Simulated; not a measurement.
# C₂H₅NS: a spread of methods and bases

Aim: run C₂H₅NS under a spread of inputs, and see what each costs and gives.

Method: the settings change from run to run; program: unnamed code, Gaussian basis.

### Step 1. The geometry

An earlier PBE0-D4 in a triple-zeta def2 set relaxation fixed the geometry.

SMILES `CC(=N)S`, 9 atoms, charge 0, spin multiplicity 1.

Atoms are counted from 1 here; the program's logs count them from 0.

Bond lengths: C1–C2 1.494 Å, C1–H5 1.093 Å, C1–H6 1.093 Å, C1–H7 1.089 Å, C2–N3 1.262 Å, C2–S4 1.781 Å, N3–H8 1.019 Å, S4–H9 1.342 Å. Angles: C2–C1–H5 110.6°, C2–C1–H6 110.6°, C2–C1–H7 108.9°, H5–C1–H6 107.8°, H5–C1–H7 109.5°, H6–C1–H7 109.5°, C1–C2–N3 121.1°, C1–C2–S4 116.7°, N3–C2–S4 122.2°, C2–N3–H8 112.9°, C2–S4–H9 97.8°.

### Step 2. RPBE/cc-pVDZ

Options: charge +1, multiplicity 2, atoms shaken by 0.03 Å, density fitting with cc-pVTZ-jkfit.

The input, in.yaml:

```yaml
crystal:
  periodic: [false, false, false]
  atoms:
    - {symbol: C, position_ang: [0.548015, 0.822801, -0.351634]}
    - {symbol: C, position_ang: [-0.077179, -0.520735, -0.095170]}
    - {symbol: N, position_ang: [0.398623, -1.539412, -0.663097]}
    - {symbol: S, position_ang: [-1.374153, -0.572825, 1.168145]}
    - {symbol: H, position_ang: [0.973601, 1.253786, 0.613062]}
    - {symbol: H, position_ang: [-0.225026, 1.513799, -0.700873]}
    - {symbol: H, position_ang: [1.323406, 0.737067, -1.117644]}
    - {symbol: H, position_ang: [-0.142724, -2.407282, -0.382162]}
    - {symbol: H, position_ang: [-1.342291, 0.690597, 1.392454]}
basis:
  gaussian: {orbitals: cc-pVDZ, fitting: {mean_field: cc-pVTZ-jkfit}}
total_charge: 1
magnetization: {spin_polarized: true, initial_magnetization: 1}
hamiltonian: {xc: {name: RPBE}}
output: {forces: true}
```

Command:

```sh
dft run in.yaml --threads 2 --pin off --events-out ev --progress --plain --max-ram 4352MiB
```

Standard output, cut to the lines that bear on the results:

```text
Functional definition: RPBE
  name "RPBE"
  cite "Hammer, Hansen & Nørskov, Phys. Rev. B 59, 7413 (1999) doi:10.1103/PhysRevB.59.7413"
  cite "Perdew, Burke & Ernzerhof, Phys. Rev. Lett. 77, 3865 (1996) doi:10.1103/PhysRevLett.77.3865"
[...]
508 factors; integrals over basis functions are off by at most 4.4e-2 eV
[...]
mean field -14470.68211116 eV, -531.7877590046 hartree, gradient 2.7e-5 eV, S^2 0.759458; 4 other end points of the search recorded, 0 dependent functions left out
[...]
reference -14470.68214259 eV, -531.7877601595 hartree; 20, 19 occupied and 65, 66 virtual orbitals, 508 factors
Total energy: -14470.68214259 eV, -531.7877601595 hartree
Atom 0 at     0.548015     0.822801    -0.351634 Å, force    -0.091112     0.685199     0.835348 eV/Å
Atom 1 at    -0.077179    -0.520735    -0.095170 Å, force     0.073408     2.821156     0.394787 eV/Å
Atom 2 at     0.398623    -1.539412    -0.663097 Å, force    -0.215559    -3.223730     0.719151 eV/Å
Atom 3 at    -1.374153    -0.572825     1.168145 Å, force    -0.196687    -3.003910    -0.459293 eV/Å
Atom 4 at     0.973601     1.253786     0.613062 Å, force    -0.194647    -0.387229    -0.752942 eV/Å
Atom 5 at    -0.225026     1.513799    -0.700873 Å, force    -0.304273     0.469338    -0.193148 eV/Å
Atom 6 at     1.323406     0.737067    -1.117644 Å, force     0.328946    -0.090085    -0.165860 eV/Å
Atom 7 at    -0.142724    -2.407282    -0.382162 Å, force     0.479965     0.051100    -1.079840 eV/Å
Atom 8 at    -1.342291     0.690597     1.392454 Å, force     0.119958     2.678161     0.701798 eV/Å
Dipole moment:    -0.244978     0.141125     0.190360 e Å
```

Wall time 1.2 s (2 threads of AMD EPYC 9R45, shared host); peak memory 0.41 GiB.

Largest force 3.310 eV/Å, ⟨S²⟩ 0.759.

### Step 3. CAM-B3LYP/aug-cc-pVTZ

This run has density fitting with cc-pVTZ-jkfit, D3(BJ) with three-body dispersion.

The input, in.yaml:

```yaml
crystal:
  periodic: [false, false, false]
  atoms:
    - {symbol: C, position_ang: [0.539695, 0.823314, -0.338434]}
    - {symbol: C, position_ang: [-0.043788, -0.522728, -0.054458]}
    - {symbol: N, position_ang: [0.371497, -1.552373, -0.654532]}
    - {symbol: S, position_ang: [-1.341463, -0.591104, 1.162817]}
    - {symbol: H, position_ang: [0.969203, 1.255295, 0.568803]}
    - {symbol: H, position_ang: [-0.231340, 1.507662, -0.700871]}
    - {symbol: H, position_ang: [1.316654, 0.718669, -1.094041]}
    - {symbol: H, position_ang: [-0.111779, -2.401826, -0.366375]}
    - {symbol: H, position_ang: [-1.380180, 0.716693, 1.459794]}
basis:
  gaussian: {orbitals: aug-cc-pVTZ, fitting: {mean_field: cc-pVTZ-jkfit}}
hamiltonian: {xc: {name: CAM-B3LYP}, dispersion: d3bjatm}
output: {forces: true}
```

Launched as before.

Standard output, cut to the lines that bear on the results:

```text
Functional definition: CAM-B3LYP
  name "CAM-B3LYP"
  cite "Yanai, Tew & Handy, Chem. Phys. Lett. 393, 51 (2004) doi:10.1016/j.cplett.2004.06.011"
  cite "Iikura, Tsuneda, Yanai & Hirao, J. Chem. Phys. 115, 3540 (2001) doi:10.1063/1.1383587"
  cite "Becke, Phys. Rev. A 38, 3098 (1988) doi:10.1103/PhysRevA.38.3098"
  cite "Lee, Yang & Parr, Phys. Rev. B 37, 785 (1988) doi:10.1103/PhysRevB.37.785"
  cite "Vosko, Wilk & Nusair, Can. J. Phys. 58, 1200 (1980) doi:10.1139/p80-159"
[...]
  # Exact exchange under (alpha + beta erf(omega r))/r, Becke's under what is left of 1/r.
[...]
508 factors; integrals over basis functions are off by at most 7.2e-1 eV
508 factors; integrals over basis functions are off by at most 4.4e-3 eV
[...]
mean field -14480.84392226 eV, -532.1611986746 hartree, gradient 2.7e-5 eV, S^2 0.000000; 0 other end points of the search recorded, 0 dependent functions left out
[...]
Total energy: -14480.98799916 eV, -532.1664934029 hartree
Atom 0 at     0.539695     0.823314    -0.338434 Å, force     0.069876     0.121620    -0.041968 eV/Å
Atom 1 at    -0.043788    -0.522728    -0.054458 Å, force     0.181748    -0.148572    -0.202155 eV/Å
Atom 2 at     0.371497    -1.552373    -0.654532 Å, force    -0.151933     0.100325     0.164721 eV/Å
Atom 3 at    -1.341463    -0.591104     1.162817 Å, force    -0.111038     0.020371     0.108793 eV/Å
Atom 4 at     0.969203     1.255295     0.568803 Å, force    -0.037209    -0.041636    -0.087442 eV/Å
Atom 5 at    -0.231340     1.507662    -0.700871 Å, force     0.074172    -0.065032     0.031298 eV/Å
Atom 6 at     1.316654     0.718669    -1.094041 Å, force    -0.072556     0.019894     0.072504 eV/Å
Atom 7 at    -0.111779    -2.401826    -0.366375 Å, force     0.051948     0.044180    -0.040527 eV/Å
Atom 8 at    -1.380180     0.716693     1.459794 Å, force    -0.005008    -0.051150    -0.005224 eV/Å
Dipole moment:    -0.129047     0.372880     0.196769 e Å
```

Wall time 3.1 s (2 threads of AMD EPYC 9R45, shared host); peak memory 0.82 GiB.

Largest force 0.310 eV/Å, dipole 2.12 D.

### Step 4. B97/6-31G

This run has coordinates scaled by 0.96, the search for lower states set to light.

The input, in.yaml:

```yaml
crystal:
  periodic: [false, false, false]
  atoms:
    - {symbol: C, position_ang: [0.518107, 0.790381, -0.324896]}
    - {symbol: C, position_ang: [-0.042037, -0.501819, -0.052280]}
    - {symbol: N, position_ang: [0.356637, -1.490278, -0.628351]}
    - {symbol: S, position_ang: [-1.287804, -0.567460, 1.116304]}
    - {symbol: H, position_ang: [0.930435, 1.205083, 0.546051]}
    - {symbol: H, position_ang: [-0.222087, 1.447355, -0.672837]}
    - {symbol: H, position_ang: [1.263988, 0.689923, -1.050279]}
    - {symbol: H, position_ang: [-0.107307, -2.305753, -0.351720]}
    - {symbol: H, position_ang: [-1.324973, 0.688025, 1.401402]}
basis:
  gaussian: {orbitals: 6-31G}
hamiltonian: {xc: {name: B97}}
scf: {lower_state_search: light}
```

The command is unchanged.

Standard output, cut to the lines that bear on the results:

```text
Functional definition: B97
  name "B97"
  cite "Becke, J. Chem. Phys. 107, 8554 (1997) doi:10.1063/1.475007"
[...]
      + integral(e_c_pw_opposite_spin*poly(b97_u_opposite, cos0, cos1, cos2))
686 factors; integrals over basis functions are off by at most 2.3e-4 eV
[...]
mean field -14474.44281534 eV, -531.9259623340 hartree, gradient 1.1e-5 eV, S^2 0.000000; 0 other end points of the search recorded, 0 dependent functions left out
reference -14474.44283099 eV, -531.9259629091 hartree; 20, 20 occupied and 30, 30 virtual orbitals, 686 factors
Total energy: -14474.44283099 eV, -531.9259629091 hartree
```

Run time: 0.8 s. Hardware: 2 threads of AMD EPYC 9R45, shared host; peak memory 0.41 GiB.

### Step 5. B2PLYP/6-31++G**

Options: unrestricted orbitals, atoms shaken by 0.15 Å, the search for lower states set to light.

The input, in.yaml:

```yaml
crystal:
  periodic: [false, false, false]
  atoms:
    - {symbol: C, position_ang: [0.568657, 0.752921, -0.501331]}
    - {symbol: C, position_ang: [0.013704, -0.589911, -0.063715]}
    - {symbol: N, position_ang: [0.338122, -1.676523, -0.702928]}
    - {symbol: S, position_ang: [-1.318121, -0.524503, 1.385558]}
    - {symbol: H, position_ang: [0.856557, 1.271554, 0.581084]}
    - {symbol: H, position_ang: [-0.231184, 1.547321, -0.901958]}
    - {symbol: H, position_ang: [1.590963, 0.692440, -1.314395]}
    - {symbol: H, position_ang: [0.109891, -2.217223, -0.440455]}
    - {symbol: H, position_ang: [-1.648507, 0.654783, 1.758620]}
basis:
  gaussian: {orbitals: "6-31++G**"}
magnetization: {spin_polarized: true, initial_magnetization: 0}
hamiltonian: {xc: {name: B2PLYP}}
scf: {lower_state_search: light}
output: {forces: true}
```

Launched as before.

Standard output, cut to the lines that bear on the results:

```text
Functional definition: B2PLYP
  name "B2PLYP"
  cite "Grimme, J. Chem. Phys. 124, 034108 (2006) doi:10.1063/1.2148954"
  cite "Becke, Phys. Rev. A 38, 3098 (1988) doi:10.1103/PhysRevA.38.3098"
  cite "Lee, Yang & Parr, Phys. Rev. B 37, 785 (1988) doi:10.1103/PhysRevB.37.785"
[...]
991 factors; integrals over basis functions are off by at most 1.4e-3 eV
[...]
mean field -14457.58115249 eV, -531.3063076534 hartree, gradient 3.7e-6 eV, S^2 0.000000; 0 other end points of the search recorded, 0 dependent functions left out
8 core orbitals not correlated: weight in the atoms' cores, before any rotation towards them, 1.000 or more for the frozen orbitals, at most 0.000 for the correlated occupied ones
reference -14457.58135143 eV, -531.3063149645 hartree; 12, 12 occupied and 90, 90 virtual orbitals, 991 factors
second order -19.69006503 eV of doubles, -0.00000000 eV of singles
[...]
Total energy: -14462.89766899 eV, -531.5016860312 hartree
Atom 0 at     0.568657     0.752921    -0.501331 Å, force     1.578018     2.810149     0.764868 eV/Å
Atom 1 at     0.013704    -0.589911    -0.063715 Å, force    -0.005061    -0.131601    -2.077632 eV/Å
Atom 2 at     0.338122    -1.676523    -0.702928 Å, force    22.399035    57.637383   -23.851473 eV/Å
Atom 3 at    -1.318121    -0.524503     1.385558 Å, force     1.228552    -3.515968    -1.343306 eV/Å
Atom 4 at     0.856557     1.271554     0.581084 Å, force    -0.083777    -1.093074    -2.945830 eV/Å
Atom 5 at    -0.231184     1.547321    -0.901958 Å, force     1.581586    -2.140114     0.563136 eV/Å
Atom 6 at     1.590963     0.692440    -1.314395 Å, force    -3.395887     0.019973     2.752859 eV/Å
Atom 7 at     0.109891    -2.217223    -0.440455 Å, force   -23.556585   -55.884652    26.288920 eV/Å
Atom 8 at    -1.648507     0.654783     1.758620 Å, force     0.254119     2.297904    -0.151541 eV/Å
Dipole moment:    -0.055088     0.444144     0.122149 e Å
```

It took 4 s on 2 threads of AMD EPYC 9R45, shared host; peak memory 0.41 GiB.

Largest force 66.277 eV/Å, dipole 2.23 D, ⟨S²⟩ 0.000.

### Step 6. revPBE0/ANO-RCC-VTZP

Set apart from the defaults: atoms shaken by 0.03 Å, the search for lower states set to light.

The input, in.yaml:

```yaml
crystal:
  periodic: [false, false, false]
  atoms:
    - {symbol: C, position_ang: [0.512150, 0.837223, -0.362556]}
    - {symbol: C, position_ang: [-0.066301, -0.528085, -0.063844]}
    - {symbol: N, position_ang: [0.384261, -1.587860, -0.653006]}
    - {symbol: S, position_ang: [-1.329071, -0.599837, 1.158712]}
    - {symbol: H, position_ang: [0.974803, 1.277282, 0.609539]}
    - {symbol: H, position_ang: [-0.315216, 1.509923, -0.718036]}
    - {symbol: H, position_ang: [1.342433, 0.714507, -1.076953]}
    - {symbol: H, position_ang: [-0.121035, -2.385260, -0.398370]}
    - {symbol: H, position_ang: [-1.321774, 0.739463, 1.432023]}
basis:
  gaussian: {orbitals: ANO-RCC-VTZP}
hamiltonian: {xc: {name: revPBE0}}
scf: {lower_state_search: light}
output: {forces: true}
```

Same command.

Standard output, cut to the lines that bear on the results:

```text
Functional definition: revPBE0
  name "revPBE0"
  cite "Zhang & Yang, Phys. Rev. Lett. 80, 890 (1998) doi:10.1103/PhysRevLett.80.890"
  cite "Adamo & Barone, J. Chem. Phys. 110, 6158 (1999) doi:10.1063/1.478522"
  cite "Perdew, Burke & Ernzerhof, Phys. Rev. Lett. 77, 3865 (1996) doi:10.1103/PhysRevLett.77.3865"
[...]
1332 factors; their error is unknown
[...]
mean field -14510.49449344 eV, -533.2508370675 hartree, gradient 4.3e-5 eV, S^2 0.000000; 0 other end points of the search recorded, 0 dependent functions left out
[...]
reference -14510.49454974 eV, -533.2508391363 hartree; 20, 20 occupied and 174, 174 virtual orbitals, 1332 factors
Total energy: -14510.49454974 eV, -533.2508391363 hartree
Relativity: scalar
Atom 0 at     0.512150     0.837223    -0.362556 Å, force     0.422508     0.471954     1.285795 eV/Å
Atom 1 at    -0.066301    -0.528085    -0.063844 Å, force     1.143218    -1.156318    -0.889725 eV/Å
Atom 2 at     0.384261    -1.587860    -0.653006 Å, force     0.250955     3.080082    -0.019588 eV/Å
Atom 3 at    -1.329071    -0.599837     1.158712 Å, force    -0.308524     0.736355     0.320051 eV/Å
Atom 4 at     0.974803     1.277282     0.609539 Å, force    -0.904627    -0.585653    -1.552474 eV/Å
Atom 5 at    -0.315216     1.509923    -0.718036 Å, force     0.985039    -0.446144     0.191526 eV/Å
Atom 6 at     1.342433     0.714507    -1.076953 Å, force    -0.569221     0.212122     0.058705 eV/Å
Atom 7 at    -0.121035    -2.385260    -0.398370 Å, force    -0.871181    -1.669007     0.626769 eV/Å
Atom 8 at    -1.321774     0.739463     1.432023 Å, force    -0.148166    -0.643392    -0.021058 eV/Å
Dipole moment:    -0.146136     0.371731     0.196706 e Å
```

Wall time 4 s (2 threads of AMD EPYC 9R45, shared host); peak memory 0.6 GiB.

Largest force 3.090 eV/Å, dipole 2.14 D.

### Step 7. PBE0-DH/aug-pcseg-2

Options: finite nuclei, high accuracy.

The input, in.yaml:

```yaml
crystal:
  periodic: [false, false, false]
  atoms:
    - {symbol: C, position_ang: [0.539695, 0.823314, -0.338434]}
    - {symbol: C, position_ang: [-0.043788, -0.522728, -0.054458]}
    - {symbol: N, position_ang: [0.371497, -1.552373, -0.654532]}
    - {symbol: S, position_ang: [-1.341463, -0.591104, 1.162817]}
    - {symbol: H, position_ang: [0.969203, 1.255295, 0.568803]}
    - {symbol: H, position_ang: [-0.231340, 1.507662, -0.700871]}
    - {symbol: H, position_ang: [1.316654, 0.718669, -1.094041]}
    - {symbol: H, position_ang: [-0.111779, -2.401826, -0.366375]}
    - {symbol: H, position_ang: [-1.380180, 0.716693, 1.459794]}
basis:
  gaussian: {orbitals: aug-pcseg-2, nuclear_model: gaussian}
hamiltonian: {xc: {name: PBE0-DH}}
accuracy: high
```

Same command.

Standard output, cut to the lines that bear on the results:

```text
Functional definition: PBE0-DH
  name "PBE0-DH"
  cite "Brémond & Adamo, J. Chem. Phys. 135, 024106 (2011) doi:10.1063/1.3604569"
  cite "Perdew, Burke & Ernzerhof, Phys. Rev. Lett. 77, 3865 (1996) doi:10.1103/PhysRevLett.77.3865"
[...]
4578 factors; integrals over basis functions are off by at most 3.8e-9 eV
[...]
mean field -14470.87599057 eV, -531.7948839415 hartree, gradient 1.4e-8 eV, S^2 0.000000; 0 other end points of the search recorded, 0 dependent functions left out
8 core orbitals not correlated: weight in the atoms' cores, before any rotation towards them, 1.000 or more for the frozen orbitals, at most 0.000 for the correlated occupied ones
reference -14470.87599408 eV, -531.7948840704 hartree; 12, 12 occupied and 283, 283 virtual orbitals, 4578 factors
second order -24.12664314 eV of doubles, -0.00000000 eV of singles
Total energy: -14473.89182447 eV, -531.9057137931 hartree
```

Wall time 19 s (2 threads of AMD EPYC 9R45, shared host); peak memory 2.8 GiB.

### Step 8. PBE-QIDH/STO-3G

Options: finite nuclei, high accuracy.

in.yaml, as its differences from that of step 7:

```diff
@@ -13,4 +13,5 @@
 basis:
-  gaussian: {orbitals: aug-pcseg-2, nuclear_model: gaussian}
-hamiltonian: {xc: {name: PBE0-DH}}
+  gaussian: {orbitals: STO-3G, nuclear_model: gaussian}
+hamiltonian: {xc: {name: PBE-QIDH}}
 accuracy: high
+output: {forces: true}
```

Launched as before.

Standard output, cut to the lines that bear on the results:

```text
Functional definition: PBE-QIDH
  name "PBE-QIDH"
  cite "Brémond, Sancho-García, Pérez-Jiménez & Adamo, J. Chem. Phys. 141, 031101 (2014) doi:10.1063/1.4890314"
  cite "Perdew, Burke & Ernzerhof, Phys. Rev. Lett. 77, 3865 (1996) doi:10.1103/PhysRevLett.77.3865"
[...]
582 factors; integrals over basis functions are off by at most 1.1e-8 eV
[...]
mean field -14298.18552401 eV, -525.4486263490 hartree, gradient 5.0e-8 eV, S^2 0.000000; 0 other end points of the search recorded, 0 dependent functions left out
8 core orbitals not correlated: weight in the atoms' cores, before any rotation towards them, 1.000 or more for the frozen orbitals, at most 0.000 for the correlated occupied ones
reference -14298.18552469 eV, -525.4486263742 hartree; 12, 12 occupied and 9, 9 virtual orbitals, 582 factors
second order -6.21872805 eV of doubles, -0.00000000 eV of singles
[...]
Total energy: -14300.25843404 eV, -525.5248043878 hartree
Atom 0 at     0.539695     0.823314    -0.338434 Å, force     0.499705     0.996057    -0.275726 eV/Å
Atom 1 at    -0.043788    -0.522728    -0.054458 Å, force    -2.005372     0.918593     2.086270 eV/Å
Atom 2 at     0.371497    -1.552373    -0.654532 Å, force     2.679679    -0.700757    -2.681504 eV/Å
Atom 3 at    -1.341463    -0.591104     1.162817 Å, force    -0.389031    -0.161314     0.336315 eV/Å
Atom 4 at     0.969203     1.255295     0.568803 Å, force     0.125578     0.082367     0.076790 eV/Å
Atom 5 at    -0.231340     1.507662    -0.700871 Å, force    -0.049886     0.119600    -0.107851 eV/Å
Atom 6 at     1.316654     0.718669    -1.094041 Å, force     0.175590     0.108933    -0.144217 eV/Å
Atom 7 at    -0.111779    -2.401826    -0.366375 Å, force    -1.169778    -1.487829     0.811551 eV/Å
Atom 8 at    -1.380180     0.716693     1.459794 Å, force     0.133516     0.124350    -0.101628 eV/Å
Dipole moment:    -0.180735     0.288315     0.228865 e Å
```

Run time: 1.7 s. Hardware: 2 threads of AMD EPYC 9R45, shared host; peak memory 0.41 GiB.

Largest force 3.855 eV/Å, dipole 1.97 D.

### Step 9. wPBEh/def2-mTZVPP

This run has the search for lower states set to off.

in.yaml, as its differences from that of step 8:

```diff
@@ -13,5 +13,4 @@
 basis:
-  gaussian: {orbitals: STO-3G, nuclear_model: gaussian}
-hamiltonian: {xc: {name: PBE-QIDH}}
-accuracy: high
-output: {forces: true}
+  gaussian: {orbitals: def2-mTZVPP}
+hamiltonian: {xc: {name: wPBEh}}
+scf: {lower_state_search: off}
```

Launched as before.

Standard output, cut to the lines that bear on the results:

```text
Functional definition: wPBEh
  name "wPBEh"
  cite "Heyd, Scuseria & Ernzerhof, J. Chem. Phys. 118, 8207 (2003) doi:10.1063/1.1564060"
  cite "Krukau, Vydrov, Izmaylov & Scuseria, J. Chem. Phys. 125, 224106 (2006) doi:10.1063/1.2404663"
  cite "Heyd & Scuseria, J. Chem. Phys. 120, 7274 (2004) doi:10.1063/1.1668634"
  cite "Ernzerhof & Perdew, J. Chem. Phys. 109, 3313 (1998) doi:10.1063/1.476928"
  cite "Perdew, Burke & Ernzerhof, Phys. Rev. Lett. 77, 3865 (1996) doi:10.1103/PhysRevLett.77.3865"
  parent pbe
[...]
1066 factors; their error is unknown
83 factors; integrals over basis functions are off by at most 3.4e-7 eV
[...]
mean field -14474.69015252 eV, -531.9350518077 hartree, gradient 6.9e-7 eV, S^2 0.000000; 0 other end points of the search recorded, 0 dependent functions left out
reference -14474.69018102 eV, -531.9350528552 hartree; 20, 20 occupied and 94, 94 virtual orbitals, 1066 factors
Total energy: -14474.69018102 eV, -531.9350528552 hartree
Checks for a lower state left out: stability, starts, cluster_reference, orbital_swaps, neighbouring_geometries, increment
```

Wall time 0.5 s (2 threads of AMD EPYC 9R45, shared host); peak memory 0.41 GiB.

### Step 10. B3LYP/aug-cc-pVDZ

Set apart from the defaults: high accuracy.

in.yaml, as its differences from that of step 9:

```diff
@@ -13,4 +13,4 @@
 basis:
-  gaussian: {orbitals: def2-mTZVPP}
-hamiltonian: {xc: {name: wPBEh}}
-scf: {lower_state_search: off}
+  gaussian: {orbitals: aug-cc-pVDZ}
+hamiltonian: {xc: {name: B3LYP}}
+accuracy: high
```

Launched as before.

Standard output, cut to the lines that bear on the results:

```text
Functional definition: B3LYP
  name "B3LYP"
  cite "Stephens, Devlin, Chabalowski & Frisch, J. Phys. Chem. 98, 11623 (1994) doi:10.1021/j100096a001"
  cite "Becke, Phys. Rev. A 38, 3098 (1988) doi:10.1103/PhysRevA.38.3098"
  cite "Lee, Yang & Parr, Phys. Rev. B 37, 785 (1988) doi:10.1103/PhysRevB.37.785"
  cite "Vosko, Wilk & Nusair, Can. J. Phys. 58, 1200 (1980) doi:10.1139/p80-159"
[...]
2821 factors; integrals over basis functions are off by at most 3.9e-9 eV
[...]
mean field -14481.72130781 eV, -532.1934419989 hartree, gradient 5.3e-8 eV, S^2 0.000000; 0 other end points of the search recorded, 0 dependent functions left out
reference -14481.72135579 eV, -532.1934437621 hartree; 20, 20 occupied and 121, 121 virtual orbitals, 2821 factors
Total energy: -14481.72135579 eV, -532.1934437621 hartree
```

Run time: 3.3 s. Hardware: 2 threads of AMD EPYC 9R45, shared host; peak memory 0.63 GiB.

### Step 11. The runs in one table

```tsv
level	charge	multiplicity	geometry	functions	energy (eV)	time
RPBE/cc-pVDZ	1	2	shaken	85	-14470.682	1.2 s
CAM-B3LYP/aug-cc-pVTZ	0	1	relaxed	303	-14480.988	3.1 s
B97/6-31G	0	1	scaled	50	-14474.443	0.8 s
B2PLYP/6-31++G**	0	1	shaken	110	-14462.898	4 s
revPBE0/ANO-RCC-VTZP	0	1	shaken	194	-14510.495	4 s
PBE0-DH/aug-pcseg-2	0	1	relaxed	303	-14473.892	19 s
PBE-QIDH/STO-3G	0	1	relaxed	29	-14300.258	1.7 s
wPBEh/def2-mTZVPP	0	1	relaxed	114	-14474.690	0.5 s
B3LYP/aug-cc-pVDZ	0	1	relaxed	141	-14481.721	3.3 s
```

### Step 12. Summary of results

| quantity | value |
| --- | --- |
| runs | 9 |
| quickest | wPBEh/def2-mTZVPP, 0.5 s |
| slowest | PBE0-DH/aug-pcseg-2, 19 s |
| spread of total energies, same state and geometry | 181.5 eV |
| dipole, same state and geometry | 1.97 to 2.12 D |

What this shows: Run time spans a factor of 38, from wPBEh/def2-mTZVPP to PBE0-DH/aug-pcseg-2. The jobs differ in tasks and options as well as level. Total energies at one charge and spin differ by 181 eV between levels, so only differences within one level mean anything. At the PBE0-D4/def2-TZVP geometry and in the same state, runs without warnings or point charges leave forces up to 3.86 eV/Å (PBE-QIDH/STO-3G), against 66.3 eV/Å where the atoms were moved.
